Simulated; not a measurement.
**AlMgH (singlet): correlated methods under varied settings at distance Al1–Mg2 = 2.893 Å**

What do other methods and options give for AlMgH (singlet) at this geometry, and how long do they take?

Computed with an electronic-structure code, Gaussian basis. Level: the settings change from run to run.

15 further runs of the same task are left out: 1 for a mislabelled method, 8 that didn't finish, 6 set aside as unsound or not needed.

### Step 1. The geometry

The geometry derives from a PBE0/def2-TZVP stationary point (not a proven minimum). One bond is set to the value named and the two fragments are kept rigid.

3 atoms, charge 0, spin multiplicity 1.

Atoms are counted from 1 here; the program's logs count them from 0.

Bond lengths: Al1–H3 1.697 Å.

### Step 2. BCCD on UHF/6-31G

File in.yaml:

```yaml
crystal:
  periodic: [false, false, false]
  atoms:
    - {symbol: Al, position_ang: [0.000000, -0.056293, 1.357502]}
    - {symbol: Mg, position_ang: [0.000000, 0.000499, -1.534727]}
    - {symbol: H, position_ang: [0.000000, 1.494872, 0.668724]}
basis:
  gaussian: {orbitals: 6-31G}
magnetization: {spin_polarized: true, initial_magnetization: 0}
hamiltonian: {pseudopotentials: {relativity: scalar}}
correlation: {method: bccd, electrons: outside_noble_gas, diis_vectors: 2}
accuracy: high
scf: {lower_state_search: off}
```

Command:

```bash
> dft run in.yaml --threads 1 --pin off --events-out ev --progress --plain --max-ram 2393MiB
```

What it wrote (excerpt; [...] marks lines left out):

```text
Functional definition: HF
  name "HF"
  cite "Fock, Z. Phys. 61, 126 (1930) doi:10.1007/BF01340294"
  parent pbe
[...]
597 factors; integrals over basis functions are off by at most 3.1e-9 eV
[...]
mean field -12046.20901894 eV, -442.6900162323 hartree, gradient 1.2e-8 eV, S^2 0.000000; 0 other end points of the search recorded, 0 dependent functions left out
10 core orbitals not correlated: weight in the atoms' cores, before any rotation towards them, 1.000 or more for the frozen orbitals, at most 0.000 for the correlated occupied ones
reference -12046.20901894 eV, -442.6900162323 hartree; 3, 3 occupied and 15, 15 virtual orbitals, 597 factors
second order -1.47443472 eV of doubles, -0.00000000 eV of singles
cycle   1  -1.94936089 eV  change   -4.7e-1 eV  update   9.3e-2
[...]
cycle  32  -2.25511024 eV  change  -2.6e-11 eV  update  6.5e-10
Total energy: -12048.46412918 eV, -442.7728900052 hartree
Relativity: scalar
Checks for a lower state left out: stability, starts, cluster_reference, orbital_swaps, neighbouring_geometries, increment
```

Wall time 0.75 s (1 thread of Intel Xeon Platinum 8488C, shared host).

From the report: ⟨S²⟩ of the determinant 0.000 (pure singlet: 0.00); correlation -2.2551 eV; largest double amplitude 0.16.

### Step 3. BCCD on RHF/x2c-TZVPPall

File in.yaml:

```yaml
crystal:
  periodic: [false, false, false]
  atoms:
    - {symbol: Al, position_ang: [0.000000, -0.056293, 1.357502]}
    - {symbol: Mg, position_ang: [0.000000, 0.000499, -1.534727]}
    - {symbol: H, position_ang: [0.000000, 1.494872, 0.668724]}
basis:
  gaussian: {orbitals: x2c-TZVPPall}
magnetization: {spin_polarized: false}
correlation: {method: bccd, electrons: outside_noble_gas}
```

Same command.

What it wrote (excerpt; [...] marks lines left out):

```text
Functional definition: HF
  name "HF"
  cite "Fock, Z. Phys. 61, 126 (1930) doi:10.1007/BF01340294"
  parent pbe
[...]
599 factors; integrals over basis functions are off by at most 9.3e-4 eV
[...]
mean field -12049.19593715 eV, -442.7997834519 hartree, gradient 3.9e-6 eV, S^2 0.000000; 0 other end points of the search recorded, 0 dependent functions left out; unrestricted orbitals would lower it
10 core orbitals not correlated: weight in the atoms' cores, before any rotation towards them, 1.000 or more for the frozen orbitals, at most 0.000 for the correlated occupied ones
reference -12049.19593715 eV, -442.7997834519 hartree; 3, 3 occupied and 75, 75 virtual orbitals, 599 factors
second order -2.62184903 eV of doubles, -0.00000000 eV of singles
cycle   1  -3.11197901 eV  change   -4.9e-1 eV  update   8.8e-2
[...]
cycle  12  -3.38259905 eV  change   -4.1e-6 eV  update   5.4e-6
Total energy: -12052.57853620 eV, -442.9240916741 hartree
Relativity: scalar
```

Run time: 1.8 s. Hardware: 1 thread of Intel Xeon Platinum 8488C, shared host; peak memory 0.25 GiB.

From the report: correlation -3.3826 eV; largest double amplitude 0.15.

### Step 4. MRCISD+Q(4,7)/6-31G

Changes to in.yaml since step 3:

```diff
@@ -7,4 +7,3 @@
 basis:
-  gaussian: {orbitals: x2c-TZVPPall}
-magnetization: {spin_polarized: false}
-correlation: {method: bccd, electrons: outside_noble_gas}
+  gaussian: {orbitals: 6-31G, fitting: {mean_field: def2-universal-jkfit}}
+correlation: {method: fic_mrcisd_q, electrons: all, active_space: {window: {electrons: 4, orbitals: 7}}}
```

Launched as before.

What it wrote (excerpt; [...] marks lines left out):

```text
Functional definition: HF
  name "HF"
  cite "Fock, Z. Phys. 61, 126 (1930) doi:10.1007/BF01340294"
  parent pbe
[...]
258 factors; integrals over basis functions are off by at most 1.1e-1 eV
[...]
mean field -12027.77093716 eV, -442.0124292248 hartree, gradient 2.3e-6 eV, S^2 0.000000; 3 other end points of the search recorded, 0 dependent functions left out; unrestricted orbitals would lower it
reference -12027.77093716 eV, -442.0124292248 hartree; 13, 13 occupied and 15, 15 virtual orbitals, 258 factors
state -12029.21496577 eV, -442.0654962973 hartree
contracted CI cycle   1: correlation 0.00000000 eV, 0.0000000000 hartree, residual 7.48e0 eV
contracted CI cycle   2: correlation -0.91608825 eV, -0.0336656222 hartree, residual 2.07e0 eV
contracted CI cycle   3: correlation -0.98902646 eV, -0.0363460521 hartree, residual 6.18e-1 eV
contracted CI cycle   4: correlation -0.99818049 eV, -0.0366824563 hartree, residual 1.66e-1 eV
[...]
contracted CI cycle   2: correlation -0.96527852 eV, -0.0354733313 hartree, residual 2.18e0 eV
contracted CI cycle   3: correlation -1.05706926 eV, -0.0388465789 hartree, residual 7.07e-1 eV
contracted CI cycle   4: correlation -1.06906252 eV, -0.0392873230 hartree, residual 1.92e-1 eV
contracted CI cycle   5: correlation -1.07003504 eV, -0.0393230624 hartree, residual 7.04e-2 eV
contracted CI cycle   6: correlation -1.07013887 eV, -0.0393268780 hartree, residual 2.18e-2 eV
contracted CI cycle   7: correlation -1.07015044 eV, -0.0393273031 hartree, residual 6.39e-3 eV
contracted CI cycle   8: correlation -1.07015159 eV, -0.0393273456 hartree, residual 2.49e-3 eV
state -12029.13364846 eV, -442.0625079413 hartree; corrected -12030.25088106 eV, -442.1035654818 hartree
state -12029.13364846 eV, -442.0625079413 hartree; corrected -12030.25088106 eV, -442.1035654818 hartree
WARN: the results are in doubt because another end's mean lies 0.081 eV lower, and its corrected mean 0.001 eV higher
Total energy: -12030.25088106 eV, -442.1035654818 hartree
In doubt: another end's mean lies 0.081 eV lower, and its corrected mean 0.001 eV higher
```

It took 2.6 s on 1 thread of Intel Xeon Platinum 8488C, shared host.

From the report: 221 determinants; active occupations 1.92, 1.84, 0.11, 0.06, 0.04, 0.02, 0.01. Mind the lines of doubt at the end of the log.

### Step 5. BCCD on UHF/6-31G

File in.yaml:

```yaml
crystal:
  periodic: [false, false, false]
  atoms:
    - {symbol: Al, position_ang: [0.000000, -0.056293, 1.357502]}
    - {symbol: Mg, position_ang: [0.000000, 0.000499, -1.534727]}
    - {symbol: H, position_ang: [0.000000, 1.494872, 0.668724]}
basis:
  gaussian: {orbitals: 6-31G}
magnetization: {spin_polarized: true, initial_magnetization: 0}
correlation: {method: bccd, electrons: outside_noble_gas, diis_vectors: 12}
accuracy: high
```

The command is unchanged.

What it wrote (excerpt; [...] marks lines left out):

```text
Functional definition: HF
  name "HF"
  cite "Fock, Z. Phys. 61, 126 (1930) doi:10.1007/BF01340294"
  parent pbe
[...]
597 factors; integrals over basis functions are off by at most 3.3e-9 eV
[...]
mean field -12027.83790104 eV, -442.0148901020 hartree, gradient 9.6e-8 eV, S^2 0.408495; 16 other end points of the search recorded, 0 dependent functions left out
determinant -12027.83790104 eV, -442.0148901020 hartree, with singles and doubles -12030.00480945 eV, -442.0945225172 hartree
determinant -12026.16199899 eV, -441.9533018377 hartree, with singles and doubles -12028.02931182 eV, -442.0219243182 hartree
determinant -12025.94068955 eV, -441.9451688656 hartree, with singles and doubles -12028.10738139 eV, -442.0247933221 hartree
determinant -12025.92597030 eV, -441.9446279433 hartree, with singles and doubles -12028.13276172 eV, -442.0257260320 hartree
determinant -12025.92523621 eV, -441.9446009659 hartree, with singles and doubles -12027.68497204 eV, -442.0092700648 hartree
determinant -12025.79745288 eV, -441.9399050152 hartree, with singles and doubles -12027.64370138 eV, -442.0077533962 hartree
determinant -12025.28711202 eV, -441.9211503345 hartree, with singles and doubles -12027.94865660 eV, -442.0189602938 hartree
determinant -12024.82400346 eV, -441.9041314086 hartree, with singles and doubles -12026.28165553 eV, -441.9576991341 hartree
10 core orbitals not correlated: weight in the atoms' cores, before any rotation towards them, 1.000 or more for the frozen orbitals, at most 0.000 for the correlated occupied ones
reference -12027.83790104 eV, -442.0148901020 hartree; 3, 3 occupied and 15, 15 virtual orbitals, 597 factors
second order -1.22085332 eV of doubles, -0.00000000 eV of singles
cycle   1  -2.25399914 eV  change   -8.7e-2 eV  update   4.6e-2
[...]
cycle  28  -2.18862793 eV  change  -2.5e-10 eV  update  4.5e-10
Total energy: -12030.02652898 eV, -442.0953206951 hartree
```

It took 2.2 s on 1 thread of Intel Xeon Platinum 8488C, shared host.

From the report: ⟨S²⟩ of the determinant 0.408 (pure singlet: 0.00); correlation -2.1886 eV; largest double amplitude 0.17.

### Step 6. CCSDTQ on RHF/STO-3G

File in.yaml:

```yaml
crystal:
  periodic: [false, false, false]
  atoms:
    - {symbol: Al, position_ang: [0.000000, -0.056293, 1.357502]}
    - {symbol: Mg, position_ang: [0.000000, 0.000499, -1.534727]}
    - {symbol: H, position_ang: [0.000000, 1.494872, 0.668724]}
basis:
  gaussian: {orbitals: STO-3G}
magnetization: {spin_polarized: false}
correlation: {method: ccsdtq, electrons: outside_noble_gas, diis_vectors: 12}
```

Launched as before.

What it wrote (excerpt; [...] marks lines left out):

```text
Functional definition: HF
  name "HF"
  cite "Fock, Z. Phys. 61, 126 (1930) doi:10.1007/BF01340294"
  parent pbe
[...]
302 factors; integrals over basis functions are off by at most 1.7e-7 eV
[...]
mean field -11878.19125126 eV, -436.5154771567 hartree, gradient 2.2e-6 eV, S^2 0.000000; 0 other end points of the search recorded, 0 dependent functions left out
10 core orbitals not correlated: weight in the atoms' cores, before any rotation towards them, 1.000 or more for the frozen orbitals, at most 0.000 for the correlated occupied ones
reference -11878.19125126 eV, -436.5154771567 hartree; 3, 3 occupied and 6, 6 virtual orbitals, 302 factors
second order -1.30879075 eV of doubles, -0.00000000 eV of singles
cycle   1  -1.78622348 eV  change   -4.8e-1 eV  update   8.0e-2
[...]
cycle  15  -2.14467918 eV  change    6.4e-8 eV  update   4.6e-7
Total energy: -11880.33593045 eV, -436.5942926630 hartree
```

Wall time 0.46 s (1 thread of Intel Xeon Platinum 8488C, shared host).

From the report: correlation -2.1447 eV; T1 0.013; largest double amplitude 0.11.

### Step 7. CCSD(T) on UHF/STO-3G

Changes to in.yaml since step 6:

```diff
@@ -8,3 +8,3 @@
   gaussian: {orbitals: STO-3G}
-magnetization: {spin_polarized: false}
-correlation: {method: ccsdtq, electrons: outside_noble_gas, diis_vectors: 12}
+magnetization: {spin_polarized: true, initial_magnetization: 0}
+correlation: {method: ccsd_t, electrons: outside_noble_gas}
```

The command is unchanged.

What it wrote (excerpt; [...] marks lines left out):

```text
Functional definition: HF
  name "HF"
  cite "Fock, Z. Phys. 61, 126 (1930) doi:10.1007/BF01340294"
  parent pbe
[...]
188 factors; integrals over basis functions are off by at most 2.2e-4 eV
[...]
mean field -11878.19122860 eV, -436.5154763239 hartree, gradient 4.6e-6 eV, S^2 0.000000; 4 other end points of the search recorded, 0 dependent functions left out
10 core orbitals not correlated: weight in the atoms' cores, before any rotation towards them, 1.000 or more for the frozen orbitals, at most 0.000 for the correlated occupied ones
reference -11878.19122860 eV, -436.5154763239 hartree; 3, 3 occupied and 6, 6 virtual orbitals, 188 factors
second order -1.30877679 eV of doubles, -0.00000000 eV of singles
cycle   1  -1.78620358 eV  change   -4.8e-1 eV  update   7.9e-2
[...]
cycle  11  -2.12669829 eV  change    5.7e-8 eV  update   8.0e-7
perturbative correction -0.01182517 eV, -0.0004345670 hartree
Total energy: -11880.32975206 eV, -436.5940656115 hartree
```

Run time: 0.24 s. Hardware: 1 thread of Intel Xeon Platinum 8488C, shared host.

From the report: ⟨S²⟩ of the determinant 0.000 (pure singlet: 0.00); correlation -2.1385 eV; T1 0.012; largest double amplitude 0.11.

### Step 8. NEVPT2(6,4)/6-31G

File in.yaml:

```yaml
crystal:
  periodic: [false, false, false]
  atoms:
    - {symbol: Al, position_ang: [0.000000, -0.056293, 1.357502]}
    - {symbol: Mg, position_ang: [0.000000, 0.000499, -1.534727]}
    - {symbol: H, position_ang: [0.000000, 1.494872, 0.668724]}
basis:
  gaussian: {orbitals: 6-31G}
correlation: {method: sc_nevpt2, electrons: outside_noble_gas, active_space: {window: {electrons: 6, orbitals: 4}}}
output: {forces: true}
```

The command is unchanged.

What it wrote (excerpt; [...] marks lines left out):

```text
Functional definition: HF
  name "HF"
  cite "Fock, Z. Phys. 61, 126 (1930) doi:10.1007/BF01340294"
  parent pbe
[...]
302 factors; integrals over basis functions are off by at most 1.7e-4 eV
[...]
mean field -12027.77083207 eV, -442.0124253626 hartree, gradient 2.0e-6 eV, S^2 0.000000; 3 other end points of the search recorded, 0 dependent functions left out; unrestricted orbitals would lower it
reference -12027.77083207 eV, -442.0124253626 hartree; 13, 13 occupied and 15, 15 virtual orbitals, 302 factors
state -12028.19174653 eV, -442.0278936838 hartree
state -12028.19174653 eV, -442.0278936838 hartree; corrected -12029.08378169 eV, -442.0606753713 hartree
state -12028.18320030 eV, -442.0275796157 hartree
state -12028.18320030 eV, -442.0275796157 hartree; corrected -12029.17705864 eV, -442.0641032360 hartree
state -12028.18320030 eV, -442.0275796157 hartree; corrected -12029.17705864 eV, -442.0641032360 hartree
state -12028.10849748 eV, -442.0248343377 hartree
state -12028.10849748 eV, -442.0248343377 hartree; corrected -12029.06570271 eV, -442.0600109810 hartree
state -12028.18320030 eV, -442.0275796157 hartree; corrected -12029.17705864 eV, -442.0641032360 hartree
[...]
WARN: the results are in doubt because another end's mean lies 0.009 eV lower, and its corrected mean 0.093 eV higher
Total energy: -12029.17705864 eV, -442.0641032360 hartree
Atom 0 at     0.000000    -0.056293     1.357502 Å, force     0.000000    -0.271055     0.175086 eV/Å
Atom 1 at     0.000000     0.000499    -1.534727 Å, force     0.000000    -0.062884    -0.149530 eV/Å
Atom 2 at     0.000000     1.494872     0.668724 Å, force    -0.000000     0.333938    -0.025557 eV/Å
Dipole moment:    -0.000000     0.078022    -0.263938 e Å
In doubt: another end's mean lies 0.009 eV lower, and its corrected mean 0.093 eV higher
```

Wall time 0.78 s (1 thread of Intel Xeon Platinum 8488C, shared host).

From the report: 16 determinants; active occupations 2.00, 2.00, 1.90, 0.11. Mind the lines of doubt at the end of the log.

### Step 9. MRCISD+Q(relaxed)(4,6)/cc-pVDZ

File in.yaml:

```yaml
crystal:
  periodic: [false, false, false]
  atoms:
    - {symbol: Al, position_ang: [0.000000, -0.056293, 1.357502]}
    - {symbol: Mg, position_ang: [0.000000, 0.000499, -1.534727]}
    - {symbol: H, position_ang: [0.000000, 1.494872, 0.668724]}
basis:
  gaussian: {orbitals: cc-pVDZ}
correlation: {method: fic_mrcisd_q_relaxed, electrons: outside_noble_gas, active_space: {window: {electrons: 4, orbitals: 6}, states: [{multiplicity: 1, weights: [0.5, 1, 1, 1]}], root: 3}}
```

Same command.

What it wrote (excerpt; [...] marks lines left out):

```text
Functional definition: HF
  name "HF"
  cite "Fock, Z. Phys. 61, 126 (1930) doi:10.1007/BF01340294"
  parent pbe
[...]
765 factors; integrals over basis functions are off by at most 1.6e-7 eV
[...]
mean field -12028.94026281 eV, -442.0554011496 hartree, gradient 2.2e-6 eV, S^2 0.000000; 4 other end points of the search recorded, 0 dependent functions left out; unrestricted orbitals would lower it
reference -12028.94026281 eV, -442.0554011496 hartree; 13, 13 occupied and 28, 28 virtual orbitals, 765 factors
state -12029.90946559 eV, -442.0910186950 hartree
state -12027.46174474 eV, -442.0010666127 hartree
state -12026.93892908 eV, -441.9818534916 hartree
state -12026.88279780 eV, -441.9797907052 hartree
contracted CI cycle   1: correlation 0.00000000 eV, 0.0000000000 hartree, residual 8.74e0 eV
contracted CI cycle   2: correlation -1.97760739 eV, -0.0726757311 hartree, residual 1.93e0 eV
[...]
contracted CI cycle  10: correlation -2.33491526 eV, -0.0858065531 hartree, residual 3.97e-2 eV
contracted CI cycle  11: correlation -2.33502786 eV, -0.0858106913 hartree, residual 4.15e-2 eV
contracted CI cycle  12: correlation -2.33514051 eV, -0.0858148311 hartree, residual 3.69e-2 eV
contracted CI cycle  13: correlation -2.33522733 eV, -0.0858180217 hartree, residual 2.65e-2 eV
contracted CI cycle  14: correlation -2.33525741 eV, -0.0858191270 hartree, residual 1.43e-2 eV
contracted CI cycle  15: correlation -2.33526565 eV, -0.0858194297 hartree, residual 7.53e-3 eV
contracted CI cycle  16: correlation -2.33526804 eV, -0.0858195176 hartree, residual 3.61e-3 eV
contracted CI cycle  17: correlation -2.33526860 eV, -0.0858195383 hartree, residual 1.77e-3 eV
contracted CI cycle  18: correlation -2.33526873 eV, -0.0858195431 hartree, residual 1.02e-3 eV
state -12026.88279780 eV, -441.9797907052 hartree; corrected -12029.55704896 eV, -442.0780676228 hartree
Total energy: -12029.55704896 eV, -442.0780676228 hartree
```

It took 4.8 s on 1 thread of Intel Xeon Platinum 8488C, shared host.

From the report: 113 determinants; active occupations (of the averaged states) 1.49, 1.31, 0.54, 0.53, 0.07, 0.06.

### Step 10. CCSDT(Q) on UHF/6-31G

File in.yaml:

```yaml
crystal:
  periodic: [false, false, false]
  atoms:
    - {symbol: Al, position_ang: [0.000000, -0.056293, 1.357502]}
    - {symbol: Mg, position_ang: [0.000000, 0.000499, -1.534727]}
    - {symbol: H, position_ang: [0.000000, 1.494872, 0.668724]}
basis:
  gaussian: {orbitals: 6-31G}
magnetization: {spin_polarized: true, initial_magnetization: 0}
correlation: {method: ccsdt_q, electrons: outside_noble_gas, diis_vectors: 12}
```

The command is unchanged.

What it wrote (excerpt; [...] marks lines left out):

```text
Functional definition: HF
  name "HF"
  cite "Fock, Z. Phys. 61, 126 (1930) doi:10.1007/BF01340294"
  parent pbe
[...]
551 factors; integrals over basis functions are off by at most 2.2e-7 eV
[...]
mean field -12027.83790102 eV, -442.0148901012 hartree, gradient 2.1e-6 eV, S^2 0.408495; 15 other end points of the search recorded, 0 dependent functions left out
determinant -12027.83790102 eV, -442.0148901012 hartree, with singles and doubles -12030.00481022 eV, -442.0945225453 hartree
determinant -12026.16199896 eV, -441.9533018364 hartree, with singles and doubles -12028.02931169 eV, -442.0219243134 hartree
determinant -12025.94068951 eV, -441.9451688642 hartree, with singles and doubles -12028.10738115 eV, -442.0247933134 hartree
determinant -12025.92523618 eV, -441.9446009647 hartree, with singles and doubles -12027.68497362 eV, -442.0092701228 hartree
[...]
determinant -12027.77088504 eV, -442.0124273093 hartree, with singles and doubles -12030.03038857 eV, -442.0954625324 hartree
determinant -12027.83790102 eV, -442.0148901012 hartree, with singles and doubles -12030.01062638 eV, -442.0947362853 hartree
determinant -12027.77088504 eV, -442.0124273093 hartree, with singles and doubles -12030.02947984 eV, -442.0954291373 hartree
10 core orbitals not correlated: weight in the atoms' cores, before any rotation towards them, 1.000 or more for the frozen orbitals, at most 0.000 for the correlated occupied ones
reference -12027.77088504 eV, -442.0124273093 hartree; 3, 3 occupied and 15, 15 virtual orbitals, 551 factors
second order -1.47460367 eV of doubles, -0.00000000 eV of singles
cycle   1  -1.94278937 eV  change   -4.7e-1 eV  update   9.5e-2
[...]
cycle  15  -2.31122906 eV  change    4.7e-7 eV  update   6.7e-7
perturbative correction -0.00321089 eV, -0.0001179982 hartree
Total energy: -12030.08532499 eV, -442.0974814087 hartree
```

Wall time 2.9 s (1 thread of Intel Xeon Platinum 8488C, shared host).

From the report: ⟨S²⟩ of the determinant 0.000 (pure singlet: 0.00); correlation -2.3144 eV; T1 0.019; largest double amplitude 0.17.

### Step 11. All runs side by side

Where basis and cores are those of an earlier FCI/6-31G run (-12030.0868 eV), and the state is the same kind, the miss against it is given. † marks a result that the program doubts.

| level | correlated | functions | energy (eV) | from FCI (meV) | time |
| --- | --- | --- | --- | --- | --- |
| BCCD on UHF/6-31G (relativity set) | outside noble gas | 28 | -12048.4641 |  | 0.75 s |
| BCCD on RHF/x2c-TZVPPall | outside noble gas | 88 | -12052.5785 |  | 1.8 s |
| MRCISD+Q(4,7)/6-31G † | all | 28 | -12030.2509 |  | 2.6 s |
| BCCD on UHF/6-31G | outside noble gas | 28 | -12030.0265 | 60.2 | 2.2 s |
| CCSDTQ on RHF/STO-3G | outside noble gas | 19 | -11880.3359 |  | 0.46 s |
| CCSD(T) on UHF/STO-3G | outside noble gas | 19 | -11880.3298 |  | 0.24 s |
| NEVPT2(6,4)/6-31G † | outside noble gas | 28 | -12029.1771 | 909.7 | 0.78 s |
| MRCISD+Q(relaxed)(4,6)/cc-pVDZ (excited root 3 of an average) | outside noble gas | 41 | -12029.5570 |  | 4.8 s |
| CCSDT(Q) on UHF/6-31G | outside noble gas | 28 | -12030.0853 | 1.4 | 2.9 s |

### Step 12. Summary of results

```
quantity                                                                 value
    runs                                                                     9
quickest                                         CCSD(T) on UHF/STO-3G, 0.24 s
 slowest  MRCISD+Q(relaxed)(4,6)/cc-pVDZ (excited root 3 of an average), 4.8 s
```

What this shows: Total energies in different bases, with other cores or another treatment of relativity can't be set against each other. MRCISD+Q(relaxed)(4,6)/cc-pVDZ (excited root 3 of an average) took 20 times as long as CCSD(T) on UHF/STO-3G; the jobs differ in more than the method. Among the correlated runs with a miss given, it spans +1 to +910 meV.
